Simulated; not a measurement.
# H₆NPSi: single points with varied inputs

Aim: run H₆NPSi under a spread of inputs, and see what each costs and gives.

Program: an electronic-structure code, Gaussian basis. Level of theory: the settings change from run to run. These are calculated values, not measurements.

1 further run of the same task is left out (it didn't finish).

**1. The relaxed structure**

An earlier PBE0-D4 in a triple-zeta def2 set relaxation fixed the geometry.

9 atoms, charge 0, spin multiplicity 1.

Atoms are counted from 1 here; the program's logs count them from 0.

Bond lengths: N1–Si2 1.718 Å, N1–H4 1.007 Å, N1–H5 1.007 Å, Si2–P3 2.257 Å, Si2–H6 1.487 Å, Si2–H7 1.494 Å, P3–H8 1.423 Å, P3–H9 1.422 Å. Angles: Si2–N1–H4 121.1°, Si2–N1–H5 119.9°, H4–N1–H5 111.3°, N1–Si2–P3 108.0°, N1–Si2–H6 106.8°, N1–Si2–H7 114.9°, P3–Si2–H6 109.1°, P3–Si2–H7 110.1°, H6–Si2–H7 107.7°, Si2–P3–H8 92.6°, Si2–P3–H9 93.3°, H8–P3–H9 92.6°.

**2. wPBEh/aug-pcseg-2**

in.yaml reads:

```yaml
crystal:
  periodic: [false, false, false]
  atoms:
    - {symbol: N, position_ang: [-0.941318, 0.534303, -1.133284]}
    - {symbol: Si, position_ang: [0.347154, 0.495494, 0.002234]}
    - {symbol: P, position_ang: [-0.190470, -0.985447, 1.618683]}
    - {symbol: H, position_ang: [-1.181341, -0.278496, -1.676369]}
    - {symbol: H, position_ang: [-1.141555, 1.382504, -1.636809]}
    - {symbol: H, position_ang: [0.437058, 1.854878, 0.597073]}
    - {symbol: H, position_ang: [1.684160, 0.163081, -0.574552]}
    - {symbol: H, position_ang: [-0.081558, -2.092065, 0.730001]}
    - {symbol: H, position_ang: [1.156371, -1.120553, 2.056024]}
basis:
  gaussian: {orbitals: aug-pcseg-2}
hamiltonian: {xc: {name: wPBEh}}
```

On the command line:

```bash
dft run in.yaml --threads 2 --pin off --events-out ev --progress --plain --max-ram 4352MiB
```

The program printed:

```text
Functional definition: wPBEh
  name "wPBEh"
  cite "Heyd, Scuseria & Ernzerhof, J. Chem. Phys. 118, 8207 (2003) doi:10.1063/1.1564060"
  cite "Krukau, Vydrov, Izmaylov & Scuseria, J. Chem. Phys. 125, 224106 (2006) doi:10.1063/1.2404663"
  cite "Heyd & Scuseria, J. Chem. Phys. 120, 7274 (2004) doi:10.1063/1.1668634"
  cite "Ernzerhof & Perdew, J. Chem. Phys. 109, 3313 (1998) doi:10.1063/1.476928"
  cite "Perdew, Burke & Ernzerhof, Phys. Rev. Lett. 77, 3865 (1996) doi:10.1103/PhysRevLett.77.3865"
  parent pbe
  parameter a = 0.25
  parameter omega = 0.11/bohr
  exchange = wpbe_x - a*pbe_x_sr(omega) + a*exact_x_sr(omega)
  correlation = pbe_c
1237 factors; their error is unknown
169 factors; integrals over basis functions are off by at most 2.9e-6 eV
mean field evaluation 1: about -18741.2016 eV, gradient 6.2e1 eV
mean field evaluation 2: about -18725.6304 eV, gradient 9.6e1 eV
mean field evaluation 4: about -18748.6817 eV, gradient 4.0e0 eV
mean field evaluation 8: about -18748.7282 eV, gradient 5.0e-2 eV
mean field evaluation 16: about -18748.8161 eV, gradient 3.1e-5 eV
mean field -18748.81607152 eV, -689.0062822243 hartree, gradient 3.1e-5 eV, S^2 0.000000; 0 other end points of the search recorded, 0 dependent functions left out
reference -18748.81614092 eV, -689.0062847749 hartree; 21, 21 occupied and 263, 263 virtual orbitals, 1237 factors
Total energy: -18748.81614092 eV, -689.0062847749 hartree
```

Wall time 6.5 s (2 threads of Arm Neoverse V2, shared host); peak memory 0.61 GiB.

**3. BHLYP/aug-cc-pVTZ**

Edit in.yaml of step 2 so:

```diff
@@ -13,3 +13,4 @@
 basis:
-  gaussian: {orbitals: aug-pcseg-2}
-hamiltonian: {xc: {name: wPBEh}}
+  gaussian: {orbitals: aug-cc-pVTZ}
+hamiltonian: {xc: {name: BHLYP}}
+output: {forces: true}
```

Launched as before.

The program printed:

```text
Functional definition: BHLYP
  name "BHLYP"
  cite "Becke, J. Chem. Phys. 98, 1372 (1993) doi:10.1063/1.464304"
  cite "Becke, Phys. Rev. A 38, 3098 (1988) doi:10.1103/PhysRevA.38.3098"
  cite "Lee, Yang & Parr, Phys. Rev. B 37, 785 (1988) doi:10.1103/PhysRevB.37.785"
  parameter a = 0.5
  exchange = (1 - a)*b88_x + a*exact_x
  correlation = lyp_c
1397 factors; their error is unknown
mean field evaluation 1: about -18749.9957 eV, gradient 5.2e1 eV
mean field evaluation 2: about -18748.2957 eV, gradient 5.7e1 eV
mean field evaluation 4: about -18755.1367 eV, gradient 1.0e0 eV
mean field evaluation 8: about -18755.3013 eV, gradient 3.1e-1 eV
mean field evaluation 16: about -18755.3014 eV, gradient 6.2e-5 eV
mean field -18755.30143169 eV, -689.2446148147 hartree, gradient 6.2e-5 eV, S^2 0.000000; 0 other end points of the search recorded, 0 dependent functions left out
the calculation of the forces begins
reference -18755.30163946 eV, -689.2446224502 hartree; 21, 21 occupied and 263, 263 virtual orbitals, 1397 factors
Total energy: -18755.30163946 eV, -689.2446224502 hartree
Atom 0 at    -0.941318     0.534303    -1.133284 Å, force    -0.097967     0.009853    -0.389520 eV/Å
Atom 1 at     0.347154     0.495494     0.002234 Å, force     0.144920     0.250746     0.012499 eV/Å
Atom 2 at    -0.190470    -0.985447     1.618683 Å, force     0.337525    -0.258703    -0.111688 eV/Å
Atom 3 at    -1.181341    -0.278496    -1.676369 Å, force     0.067605     0.327229     0.184380 eV/Å
Atom 4 at    -1.141555     1.382504    -1.636809 Å, force     0.057772    -0.338936     0.164462 eV/Å
Atom 5 at     0.437058     1.854878     0.597073 Å, force     0.001131    -0.183279    -0.094150 eV/Å
Atom 6 at     1.684160     0.163081    -0.574552 Å, force    -0.209985     0.041037     0.069096 eV/Å
Atom 7 at    -0.081558    -2.092065     0.730001 Å, force    -0.082510     0.128471     0.154264 eV/Å
Atom 8 at     1.156371    -1.120553     2.056024 Å, force    -0.218491     0.023583     0.010657 eV/Å
Dipole moment:     0.040400     0.020101    -0.350628 e Å
```

Run time: 9 s. Hardware: 2 threads of Arm Neoverse V2, shared host; peak memory 0.89 GiB.

Largest force 0.440 eV/Å, dipole 1.70 D.

**4. wB97/def2-SVPD**

Options: charge +1, multiplicity 2.

Edit in.yaml of step 3 so:

```diff
@@ -13,4 +13,6 @@
 basis:
-  gaussian: {orbitals: aug-cc-pVTZ}
-hamiltonian: {xc: {name: BHLYP}}
+  gaussian: {orbitals: def2-SVPD}
+total_charge: 1
+magnetization: {spin_polarized: true, initial_magnetization: 1}
+hamiltonian: {xc: {name: wB97}}
 output: {forces: true}
```

Same command.

The program printed:

```text
Functional definition: wB97
  name "wB97"
  cite "Chai & Head-Gordon, J. Chem. Phys. 128, 084106 (2008) doi:10.1063/1.2834918"
  cite "Becke, J. Chem. Phys. 107, 8554 (1997) doi:10.1063/1.475007"
  parameter omega = 0.4/bohr
  parameter cx1 = 1.13116
  parameter cx2 = -2.74915
  parameter cx3 = 12.0900
  parameter cx4 = -5.71642
  parameter css1 = -2.55352
  parameter css2 = 11.8926
  parameter css3 = -26.9452
  parameter css4 = 17.0927
  parameter cos1 = 3.99051
  parameter cos2 = -17.0066
  parameter cos3 = 1.07292
  parameter cos4 = 8.88211
  # The coefficients of nought are those of the uniform gas.
  exchange = spin_sum(e_x_unif_sr(omega)*poly(b97_u_x, 1, cx1, cx2, cx3, cx4)) + exact_x_lr(omega)
  correlation = spin_sum(e_c_pw_same_spin*poly(b97_u_same, 1, css1, css2, css3, css4))
      + integral(e_c_pw_opposite_spin*poly(b97_u_opposite, 1, cos1, cos2, cos3, cos4))
1020 factors; their error is unknown
539 factors; integrals over basis functions are off by at most 1.3e-5 eV
mean field evaluation 1: about -18730.7415 eV, gradient 4.2e1 eV
mean field evaluation 2: about -18722.4553 eV, gradient 5.5e1 eV
mean field evaluation 4: about -18738.3052 eV, gradient 1.7e0 eV
mean field evaluation 8: about -18738.3669 eV, gradient 2.4e-1 eV
mean field evaluation 16: about -18738.3392 eV, gradient 6.7e-3 eV
mean field evaluation 32: about -18737.9792 eV, gradient 1.5e0 eV
mean field -18738.33922918 eV, -688.6212653697 hartree, gradient 1.7e-5 eV, S^2 0.764783; 2 other end points of the search recorded, 0 dependent functions left out
the calculation of the forces begins
reference -18738.33921776 eV, -688.6212649501 hartree; 21, 20 occupied and 95, 96 virtual orbitals, 1020 factors
Total energy: -18738.33921776 eV, -688.6212649501 hartree
Atom 0 at    -0.941318     0.534303    -1.133284 Å, force     0.857183    -0.580713     0.374699 eV/Å
Atom 1 at     0.347154     0.495494     0.002234 Å, force    -0.940816     2.701881    -1.006475 eV/Å
Atom 2 at    -0.190470    -0.985447     1.618683 Å, force     1.206532    -0.619363    -0.611971 eV/Å
Atom 3 at    -1.181341    -0.278496    -1.676369 Å, force    -0.190230    -0.297907    -0.328735 eV/Å
Atom 4 at    -1.141555     1.382504    -1.636809 Å, force    -0.378069     0.478703     0.006807 eV/Å
Atom 5 at     0.437058     1.854878     0.597073 Å, force     0.025218    -0.186258     0.148435 eV/Å
Atom 6 at     1.684160     0.163081    -0.574552 Å, force     0.074973    -0.936717     0.387484 eV/Å
Atom 7 at    -0.081558    -2.092065     0.730001 Å, force    -0.474693    -0.391896     0.428873 eV/Å
Atom 8 at     1.156371    -1.120553     2.056024 Å, force    -0.180098    -0.167731     0.600882 eV/Å
Dipole moment:     0.109295    -0.330401     0.077829 e Å
```

It took 23 s on 2 threads of Arm Neoverse V2, shared host; peak memory 0.45 GiB.

Largest force 3.033 eV/Å, ⟨S²⟩ 0.765.

**5. B3LYP/6-31G***

Options: a point charge of 0.50 e beside it, high accuracy, the search for lower states set to full.

Edit in.yaml of step 4 so:

```diff
@@ -13,6 +13,5 @@
 basis:
-  gaussian: {orbitals: def2-SVPD}
-total_charge: 1
-magnetization: {spin_polarized: true, initial_magnetization: 1}
-hamiltonian: {xc: {name: wB97}}
-output: {forces: true}
+  gaussian: {orbitals: "6-31G*", point_charges: [{charge: 0.50, position_ang: [5.007, 0.784, 0.518]}]}
+hamiltonian: {xc: {name: B3LYP}}
+accuracy: high
+scf: {lower_state_search: full}
```

Launched as before.

The program printed:

```text
Functional definition: B3LYP
  name "B3LYP"
  cite "Stephens, Devlin, Chabalowski & Frisch, J. Phys. Chem. 98, 11623 (1994) doi:10.1021/j100096a001"
  cite "Becke, Phys. Rev. A 38, 3098 (1988) doi:10.1103/PhysRevA.38.3098"
  cite "Lee, Yang & Parr, Phys. Rev. B 37, 785 (1988) doi:10.1103/PhysRevB.37.785"
  cite "Vosko, Wilk & Nusair, Can. J. Phys. 58, 1200 (1980) doi:10.1139/p80-159"
  parameter a0 = 0.2
  parameter ax = 0.72
  parameter ac = 0.81
  exchange = (1 - a0 - ax)*slater_x + ax*b88_x + a0*exact_x
  correlation = (1 - ac)*vwn_rpa_c + ac*lyp_c
1452 factors; integrals over basis functions are off by at most 4.0e-9 eV
mean field evaluation 1: about -18748.9385 eV, gradient 5.3e1 eV
mean field evaluation 2: about -18749.1187 eV, gradient 5.3e1 eV
mean field evaluation 4: about -18754.5836 eV, gradient 6.9e0 eV
mean field evaluation 8: about -18754.7304 eV, gradient 4.2e-1 eV
mean field evaluation 16: about -18754.7310 eV, gradient 5.8e-5 eV
mean field -18754.73101961 eV, -689.2236525573 hartree, gradient 5.3e-8 eV, S^2 0.000000; 0 other end points of the search recorded, 0 dependent functions left out
reference -18754.73105956 eV, -689.2236540254 hartree; 21, 21 occupied and 44, 44 virtual orbitals, 1452 factors
Total energy: -18754.73105956 eV, -689.2236540254 hartree
```

Wall time 2.7 s (2 threads of Arm Neoverse V2, shared host); peak memory 0.39 GiB.

**6. CAM-B3LYP/cc-pVTZ-DK**

This run has atoms shaken by 0.15 Å, density fitting with def2-universal-jkfit.

in.yaml reads:

```yaml
crystal:
  periodic: [false, false, false]
  atoms:
    - {symbol: N, position_ang: [-0.644782, 0.812574, -0.986718]}
    - {symbol: Si, position_ang: [0.308109, 0.517198, 0.040128]}
    - {symbol: P, position_ang: [-0.460647, -0.848182, 1.303580]}
    - {symbol: H, position_ang: [-1.112833, 0.007656, -1.729489]}
    - {symbol: H, position_ang: [-1.080172, 1.455583, -1.628315]}
    - {symbol: H, position_ang: [0.606526, 1.860922, 0.581302]}
    - {symbol: H, position_ang: [1.616927, 0.153990, -0.663192]}
    - {symbol: H, position_ang: [0.010507, -1.905975, 0.420640]}
    - {symbol: H, position_ang: [1.099094, -1.055833, 1.962919]}
basis:
  gaussian: {orbitals: cc-pVTZ-DK, fitting: {mean_field: def2-universal-jkfit}}
hamiltonian: {xc: {name: CAM-B3LYP}}
```

Launched as before.

The program printed:

```text
Functional definition: CAM-B3LYP
  name "CAM-B3LYP"
  cite "Yanai, Tew & Handy, Chem. Phys. Lett. 393, 51 (2004) doi:10.1016/j.cplett.2004.06.011"
  cite "Iikura, Tsuneda, Yanai & Hirao, J. Chem. Phys. 115, 3540 (2001) doi:10.1063/1.1383587"
  cite "Becke, Phys. Rev. A 38, 3098 (1988) doi:10.1103/PhysRevA.38.3098"
  cite "Lee, Yang & Parr, Phys. Rev. B 37, 785 (1988) doi:10.1103/PhysRevB.37.785"
  cite "Vosko, Wilk & Nusair, Can. J. Phys. 58, 1200 (1980) doi:10.1139/p80-159"
  parameter alpha = 0.19
  parameter beta = 0.46
  parameter omega = 0.33/bohr
  parameter ac = 0.81
  # Exact exchange under (alpha + beta erf(omega r))/r, Becke's under what is left of 1/r.
  exchange = (1 - alpha - beta)*b88_x + beta*b88_x_sr(omega) + alpha*exact_x + beta*exact_x_lr(omega)
  correlation = (1 - ac)*vwn5_c + ac*lyp_c
441 factors; integrals over basis functions are off by at most 1.2e0 eV
441 factors; integrals over basis functions are off by at most 6.0e-6 eV
mean field evaluation 1: about -18784.5218 eV, gradient 6.0e1 eV
mean field evaluation 2: about -18780.3803 eV, gradient 7.2e1 eV
mean field evaluation 4: about -18791.2547 eV, gradient 1.0e0 eV
mean field evaluation 8: about -18791.2594 eV, gradient 1.5e-2 eV
mean field -18791.25940582 eV, -690.5660459907 hartree, gradient 1.4e-5 eV, S^2 0.000000; 0 other end points of the search recorded, 0 dependent functions left out
reference -18791.25953110 eV, -690.5660505949 hartree; 21, 21 occupied and 161, 161 virtual orbitals, 441 factors
Total energy: -18791.25953110 eV, -690.5660505949 hartree
Relativity: scalar
```

Run time: 2.2 s. Hardware: 2 threads of Arm Neoverse V2, shared host; peak memory 0.39 GiB.

**7. wB97/cc-pVDZ**

This run has multiplicity 3, restricted open-shell orbitals, atoms shaken by 0.08 Å.

in.yaml reads:

```yaml
crystal:
  periodic: [false, false, false]
  atoms:
    - {symbol: N, position_ang: [-0.986392, 0.494678, -1.203596]}
    - {symbol: Si, position_ang: [0.265153, 0.631679, 0.007072]}
    - {symbol: P, position_ang: [-0.295002, -0.859641, 1.651117]}
    - {symbol: H, position_ang: [-1.319182, -0.320725, -1.675256]}
    - {symbol: H, position_ang: [-1.233386, 1.374574, -1.591194]}
    - {symbol: H, position_ang: [0.478399, 1.989553, 0.641076]}
    - {symbol: H, position_ang: [1.567247, 0.138816, -0.526814]}
    - {symbol: H, position_ang: [-0.043528, -1.975066, 0.693592]}
    - {symbol: H, position_ang: [1.036113, -1.101675, 2.160932]}
basis:
  gaussian: {orbitals: cc-pVDZ}
magnetization: {spin_polarized: false, initial_magnetization: 2}
hamiltonian: {xc: {name: wB97}}
output: {forces: true}
```

The command is unchanged.

The program printed:

```text
Functional definition: wB97
  name "wB97"
  cite "Chai & Head-Gordon, J. Chem. Phys. 128, 084106 (2008) doi:10.1063/1.2834918"
  cite "Becke, J. Chem. Phys. 107, 8554 (1997) doi:10.1063/1.475007"
  parameter omega = 0.4/bohr
  parameter cx1 = 1.13116
  parameter cx2 = -2.74915
  parameter cx3 = 12.0900
  parameter cx4 = -5.71642
  parameter css1 = -2.55352
  parameter css2 = 11.8926
  parameter css3 = -26.9452
  parameter css4 = 17.0927
  parameter cos1 = 3.99051
  parameter cos2 = -17.0066
  parameter cos3 = 1.07292
  parameter cos4 = 8.88211
  # The coefficients of nought are those of the uniform gas.
  exchange = spin_sum(e_x_unif_sr(omega)*poly(b97_u_x, 1, cx1, cx2, cx3, cx4)) + exact_x_lr(omega)
  correlation = spin_sum(e_c_pw_same_spin*poly(b97_u_same, 1, css1, css2, css3, css4))
      + integral(e_c_pw_opposite_spin*poly(b97_u_opposite, 1, cos1, cos2, cos3, cos4))
1046 factors; their error is unknown
341 factors; integrals over basis functions are off by at most 2.5e-5 eV
mean field evaluation 1: about -18742.0469 eV, gradient 4.3e1 eV
mean field evaluation 2: about -18728.9732 eV, gradient 7.3e1 eV
mean field evaluation 4: about -18747.0894 eV, gradient 5.0e0 eV
mean field evaluation 8: about -18747.5732 eV, gradient 9.6e-1 eV
mean field evaluation 16: about -18747.7365 eV, gradient 4.8e-2 eV
mean field evaluation 32: about -18747.7092 eV, gradient 6.8e-5 eV
mean field -18747.70922002 eV, -688.9656061819 hartree, gradient 2.7e-5 eV, S^2 2.000000; 4 other end points of the search recorded, 0 dependent functions left out
the calculation of the forces begins
reference -18747.70921309 eV, -688.9656059272 hartree; 22, 20 occupied and 58, 60 virtual orbitals, 1046 factors
Total energy: -18747.70921309 eV, -688.9656059272 hartree
Atom 0 at    -0.986392     0.494678    -1.203596 Å, force     1.024447     0.907936     1.228605 eV/Å
Atom 1 at     0.265153     0.631679     0.007072 Å, force    -1.323262    -0.419886     0.466028 eV/Å
Atom 2 at    -0.295002    -0.859641     1.651117 Å, force     0.405410     2.552289    -0.477318 eV/Å
Atom 3 at    -1.319182    -0.320725    -1.675256 Å, force    -0.063088    -0.469459    -0.258434 eV/Å
Atom 4 at    -1.233386     1.374574    -1.591194 Å, force    -0.694699     0.683990    -0.856628 eV/Å
Atom 5 at     0.478399     1.989553     0.641076 Å, force    -0.362198    -0.169573    -0.558525 eV/Å
Atom 6 at     1.567247     0.138816    -0.526814 Å, force     0.226341    -0.322273     0.373980 eV/Å
Atom 7 at    -0.043528    -1.975066     0.693592 Å, force     0.205165    -1.931587    -0.770829 eV/Å
Atom 8 at     1.036113    -1.101675     2.160932 Å, force     0.581885    -0.831436     0.853121 eV/Å
Dipole moment:    -0.136835     0.366498    -0.350763 e Å
```

It took 16 s on 2 threads of Arm Neoverse V2, shared host; peak memory 0.39 GiB.

Largest force 2.628 eV/Å, dipole 2.52 D.

**8. wB97X/def2-mTZVP**

Options: charge +1, multiplicity 2, restricted open-shell orbitals, finite nuclei, high accuracy.

in.yaml reads:

```yaml
crystal:
  periodic: [false, false, false]
  atoms:
    - {symbol: N, position_ang: [-0.941318, 0.534303, -1.133284]}
    - {symbol: Si, position_ang: [0.347154, 0.495494, 0.002234]}
    - {symbol: P, position_ang: [-0.190470, -0.985447, 1.618683]}
    - {symbol: H, position_ang: [-1.181341, -0.278496, -1.676369]}
    - {symbol: H, position_ang: [-1.141555, 1.382504, -1.636809]}
    - {symbol: H, position_ang: [0.437058, 1.854878, 0.597073]}
    - {symbol: H, position_ang: [1.684160, 0.163081, -0.574552]}
    - {symbol: H, position_ang: [-0.081558, -2.092065, 0.730001]}
    - {symbol: H, position_ang: [1.156371, -1.120553, 2.056024]}
basis:
  gaussian: {orbitals: def2-mTZVP, nuclear_model: gaussian}
total_charge: 1
magnetization: {spin_polarized: false, initial_magnetization: 1}
hamiltonian: {xc: {name: wB97X}}
accuracy: high
output: {forces: true}
```

Same command.

The program printed:

```text
Functional definition: wB97X
  name "wB97X"
  cite "Chai & Head-Gordon, J. Chem. Phys. 128, 084106 (2008) doi:10.1063/1.2834918"
  cite "Becke, J. Chem. Phys. 107, 8554 (1997) doi:10.1063/1.475007"
  parameter omega = 0.3/bohr
  parameter cx = 0.157706
  parameter cx1 = 0.726479
  parameter cx2 = 1.04760
  parameter cx3 = -5.70635
  parameter cx4 = 13.2794
  parameter css1 = -4.33879
  parameter css2 = 18.2308
  parameter css3 = -31.7430
  parameter css4 = 17.2901
  parameter cos1 = 2.37031
  parameter cos2 = -11.3995
  parameter cos3 = 6.58405
  parameter cos4 = -3.78132
  # The coefficients of nought are those of the uniform gas.
  exchange = spin_sum(e_x_unif_sr(omega)*poly(b97_u_x, 1 - cx, cx1, cx2, cx3, cx4)) + cx*exact_x_sr(omega)
      + exact_x_lr(omega)
  correlation = spin_sum(e_c_pw_same_spin*poly(b97_u_same, 1, css1, css2, css3, css4))
      + integral(e_c_pw_opposite_spin*poly(b97_u_opposite, 1, cos1, cos2, cos3, cos4))
1653 factors; integrals over basis functions are off by at most 3.9e-9 eV
375 factors; integrals over basis functions are off by at most 2.1e-9 eV
mean field evaluation 1: about -18735.4997 eV, gradient 7.0e1 eV
mean field evaluation 2: about -18735.6038 eV, gradient 7.0e1 eV
mean field evaluation 4: about -18743.5984 eV, gradient 2.2e1 eV
mean field evaluation 8: about -18745.0975 eV, gradient 1.2e0 eV
mean field evaluation 16: about -18745.1180 eV, gradient 1.3e-2 eV
mean field evaluation 32: about -18745.1181 eV, gradient 7.0e-7 eV
mean field -18745.11805044 eV, -688.8703824562 hartree, gradient 4.1e-8 eV, S^2 0.750000; 3 other end points of the search recorded, 0 dependent functions left out
the calculation of the forces begins
reference -18745.11804713 eV, -688.8703823345 hartree; 21, 20 occupied and 60, 61 virtual orbitals, 1653 factors
Total energy: -18745.11804713 eV, -688.8703823345 hartree
Atom 0 at    -0.941318     0.534303    -1.133284 Å, force     1.075713    -0.588502     0.334105 eV/Å
Atom 1 at     0.347154     0.495494     0.002234 Å, force    -0.912694     2.669489    -0.910450 eV/Å
Atom 2 at    -0.190470    -0.985447     1.618683 Å, force     1.288616    -0.675227    -0.678528 eV/Å
Atom 3 at    -1.181341    -0.278496    -1.676369 Å, force    -0.150084    -0.121023    -0.263099 eV/Å
Atom 4 at    -1.141555     1.382504    -1.636809 Å, force    -0.393173     0.311178     0.118345 eV/Å
Atom 5 at     0.437058     1.854878     0.597073 Å, force     0.009207    -0.350614     0.015791 eV/Å
Atom 6 at     1.684160     0.163081    -0.574552 Å, force    -0.131660    -0.851182     0.372546 eV/Å
Atom 7 at    -0.081558    -2.092065     0.730001 Å, force    -0.462587    -0.260149     0.516668 eV/Å
Atom 8 at     1.156371    -1.120553     2.056024 Å, force    -0.323337    -0.133969     0.494622 eV/Å
Dipole moment:     0.117102    -0.283904    -0.050631 e Å
```

It took 46 s on 2 threads of Arm Neoverse V2, shared host; peak memory 0.8 GiB.

Largest force 2.964 eV/Å.

(Part 1 of 2 ends here.)
